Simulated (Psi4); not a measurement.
# SF4 (sulfur tetrafluoride) at wB97M-V/6-311+G(d,p)

What is the vertical ionisation energy of SF4 (sulfur tetrafluoride) at wB97M-V/6-311+G**? 

Program for the calculation: Psi4 1.11.

1 further run of the same task is left out (set aside as unsound or not needed).

**What was measured.**

NIST CCCBDB quotes, for the gas: dipole moment 0.63 D.

The results are compared with them further down.

## 1. The structure to begin with

SF4 has 5 atoms, charge 0, and is taken as a singlet. As SMILES, `FS(F)(F)F`. The coordinates come from a PBE0-D4/def2-TZVP relaxation.

Bond lengths: F1–S2 1.553 Å, S2–F3 1.649 Å, S2–F4 1.649 Å, S2–F5 1.553 Å. Angles: F1–S2–F3 87.6°, F1–S2–F4 87.6°, F1–S2–F5 101.3°, F3–S2–F4 172.5°, F3–S2–F5 87.6°, F4–S2–F5 87.6°.

## 2. A single-point energy at wB97M-V/6-311+G(d,p)

The input, job.json:

```json
{
 "schema_name": "qcschema_input",
 "schema_version": 1,
 "molecule": {
  "schema_name": "qcschema_molecule",
  "schema_version": 2,
  "symbols": ["F", "S", "F", "F", "F"],
  "geometry": [-1.0605143, -0.43085756, 2.2162708, 0.12094247, -0.67538812, -0.45920345, 2.90394214, -0.87305347, 0.92861142, -2.72139459, -0.14607583, -1.62176296, 0.75702429, 2.125186, -1.06410478],
  "molecular_charge": 0,
  "molecular_multiplicity": 1,
  "fix_symmetry": "c1",
  "fix_com": true,
  "fix_orientation": true
 },
 "driver": "energy",
 "model": {
  "method": "wb97m-v",
  "basis": "6-311+G**"
 },
 "keywords": {
  "puream": true,
  "e_convergence": 1e-09,
  "d_convergence": 1e-08,
  "scf_type": "pk",
  "dft_radial_points": 99,
  "dft_spherical_points": 590
 }
}
```

The run is started by

```
$ psi4 --qcschema job.json -n 1 --memory 1600MB
```

stdout:

```text
[...]
  Running in c1 symmetry.
[...]
  Nuclear repulsion =  298.719038884987754
[...]
  Multiplicity = 1
[...]
  Nalpha       = 26
  Nbeta        = 26
[...]
    Number of basis functions: 118
[...]
   @RKS iter   1:  -797.29943128272419    1.75932e-01   6.45727e-03 ADIIS/DIIS
[...]
   @RKS iter  12:  -797.49171228713794   -2.27374e-12   6.33192e-09 DIIS
[...]
    Orbital Energies [Eh]
    ---------------------
    Doubly Occupied:
       1A    -89.508154     2A    -25.004297     3A    -25.004291
       4A    -24.928212     5A    -24.928190     6A     -8.412740
       7A     -6.323004     8A     -6.322220     9A     -6.314887
      10A     -1.514155    11A     -1.442989    12A     -1.368817
      13A     -1.351669    14A     -0.942159    15A     -0.766692
      16A     -0.750738    17A     -0.736117    18A     -0.665501
      19A     -0.636838    20A     -0.625936    21A     -0.618985
      22A     -0.568445    23A     -0.561376    24A     -0.548117
      25A     -0.540241    26A     -0.462662
[...]
  @RKS Final Energy:  -797.49171228713794
   => Energetics <=
    Nuclear Repulsion Energy =            298.7190388849877536
    One-Electron Energy =               -1698.9006153112259199
    Two-Electron Energy =                 653.2728121088434818
    DFT Exchange-Correlation Energy =     -50.7968613476847608
    Empirical Dispersion Energy =           0.0000000000000000
    VV10 Nonlocal Energy =                  0.2139133779416476
    Total Energy =                       -797.4917122871379433
[...]
 Multipole Moments:
 ------------------------------------------------------------------------------------
     Multipole            Electronic (a.u.)      Nuclear  (a.u.)        Total (a.u.)
 ------------------------------------------------------------------------------------
 L = 1.  Multiply by 2.5417464519 to convert [e a0] to [Debye]
 Dipole X            :         -0.7910829            0.8465974            0.0555145
 Dipole Y            :          4.4200140           -4.7294177           -0.3094037
 Dipole Z            :          3.0058639           -3.2161249           -0.2102609
 Magnitude           :                                                    0.3781827
[...]
```

The result, in JSON:

```text
{
 "driver": "energy",
 "model": {
  "method": "wb97m-v",
  "basis": "6-311+G**"
 },
 "success": true,
 "return_result": -797.491712287138,
 "properties": {
  "calcinfo_nbasis": 118,
  "calcinfo_nmo": 118,
  "calcinfo_nalpha": 26,
  "calcinfo_nbeta": 26,
  "calcinfo_natom": 5,
  "nuclear_repulsion_energy": 298.71903888498775,
  "return_energy": -797.491712287138,
  "scf_one_electron_energy": -1698.900615311226,
  "scf_two_electron_energy": 653.2728121088435,
  "scf_vv10_energy": 0.21391337794164755,
  "scf_xc_energy": -50.79686134768476,
  "scf_dipole_moment": [0.05551451398494178, -0.30940365486048904, -0.21026093673919277],
  "scf_total_energy": -797.491712287138,
  "scf_iterations": 12
 }
}
```

Run time: 2 min. Hardware: 1 thread of Intel Xeon Platinum 8375C at 2.90GHz (Ice Lake), shared host; peak memory 0.9 GiB.

## 3. The doublet cation at the same level

The input, calc.py:

```python
import psi4

psi4.set_memory(1600000000)
psi4.set_num_threads(1)
psi4.core.set_output_file('run.log', False)

m = psi4.geometry("""
1 2
F     -0.561200    -0.228000     1.172800
S      0.064000    -0.357400    -0.243000
F      1.536700    -0.462000     0.491400
F     -1.440100    -0.077300    -0.858200
F      0.400600     1.124600    -0.563100
symmetry c1
""")

psi4.set_options({
    'basis': '6-311+G**',
    'reference': 'uks',
    'puream': True,
    'e_convergence': 1e-09,
    'd_convergence': 1e-08,
    'scf_type': 'pk',
    'dft_radial_points': 99,
    'dft_spherical_points': 590,
    'maxiter': 200,
})

E, wfn = psi4.energy("wb97m-v", return_wfn=True)
print('E =', round(E, 9))
```

The run is started by

```
$ python calc.py
```

run.log:

```text
[...]
  Running in c1 symmetry.
[...]
  Nuclear repulsion =  298.719038940446751
[...]
  Multiplicity = 2
[...]
  Nalpha       = 26
  Nbeta        = 25
[...]
    Number of basis functions: 118
[...]
   @UKS iter   1:  -796.73432257674085    7.41041e-01   6.85917e-03 DIIS/ADIIS
[...]
   @UKS iter  17:  -797.01198875836224   -3.41061e-12   4.79243e-09 DIIS
[...]
   @S^2 Observed:                7.607297636E-01
[...]
    Orbital Energies [Eh]
    ---------------------
    Alpha Occupied:
       1A    -89.845670     2A    -25.275162     3A    -25.275154
       4A    -25.271924     5A    -25.271916     6A     -8.745761
       7A     -6.655741     8A     -6.654795     9A     -6.653949
      10A     -1.794850    11A     -1.707357    12A     -1.693678
      13A     -1.663049    14A     -1.240104    15A     -1.056644
      16A     -1.034650    17A     -1.024904    18A     -0.939766
      19A     -0.928307    20A     -0.915402    21A     -0.877867
      22A     -0.872914    23A     -0.862995    24A     -0.840040
      25A     -0.833711    26A     -0.801611
    Alpha Virtual:
[...]
  @UKS Final Energy:  -797.01198875836224
   => Energetics <=
    Nuclear Repulsion Energy =            298.7190389404467510
    One-Electron Energy =               -1683.4087170486229752
    Two-Electron Energy =                 637.9998869720471930
    DFT Exchange-Correlation Energy =     -50.5334039727402100
    Empirical Dispersion Energy =           0.0000000000000000
    VV10 Nonlocal Energy =                  0.2112063505068719
    Total Energy =                       -797.0119887583622358
[...]
 Multipole Moments:
 ------------------------------------------------------------------------------------
     Multipole            Electronic (a.u.)      Nuclear  (a.u.)        Total (a.u.)
 ------------------------------------------------------------------------------------
 L = 1.  Multiply by 2.5417464519 to convert [e a0] to [Debye]
 Dipole X            :          0.0410273            0.0908802            0.1319076
 Dipole Y            :         -0.2290622           -0.5074810           -0.7365432
 Dipole Z            :         -0.1557099           -0.3450325           -0.5007424
 Magnitude           :                                                    0.9003546
[...]
```

On the terminal:

```text
E = -797.011988758
```

It took 2.9 min on 1 thread of Intel Xeon Platinum 8375C at 2.90GHz (Ice Lake), shared host; peak memory 0.89 GiB.

## 4. Results

Level: wB97M-V/6-311+G**.

| quantity | value |
| --- | --- |
| singlet SF4: total energy | -797.49171 Eh |
| singlet SF4: dipole moment | 0.96 D |
| singlet SF4: HOMO energy | -12.59 eV |
| singlet SF4: LUMO energy | -0.25 eV |
| singlet SF4: HOMO–LUMO gap | 12.34 eV |
| doublet cation: total energy | -797.01199 Eh |
| doublet cation: HOMO energy (highest over α and β) | -21.81 eV |
| doublet cation: LUMO energy (lowest over α and β) | -13.52 eV |
| doublet cation: ⟨S²⟩ | 0.761 |
| vertical ionisation energy (to the doublet cation) | 13.054 eV |

In words: Removing an electron at fixed nuclei costs 13.05 eV (301 kcal/mol). The negative HOMO energy of the first species, 12.59 eV, lies 0.46 eV below that difference. At wB97M-V/6-311+G**: Experiment gives 0.63 D for the dipole moment (NIST CCCBDB), so the computed value is 0.33 D (53 %) too high.
